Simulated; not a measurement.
We consider antifluorite Mg2Sn, described by r²SCAN+SOC (plane waves, PAW).

Settings: plane-wave cutoff 560 eV, 10×10×10 k mesh, Fermi–Dirac smearing 0.01 eV, PAW data made under PBE.

Response to compression and expansion:

```
V (Å³/atom)  P (GPa)  smallest gap on the k mesh (eV)
-----------  -------  -------------------------------
24.192          3.24                            0.150
24.707          2.04                            0.114
25.222          0.97                            0.078
25.736          0.00                            0.044
26.251         -0.87                            0.011
26.766         -1.66                            0.000
27.281         -2.37                            0.000
```

Measured, for comparison: band gap 0.36 eV (temperature not stated, not corrected to a static lattice, indirect, Γ–X; as tabulated in Ryu et al. (2019), arXiv:1905.06140).
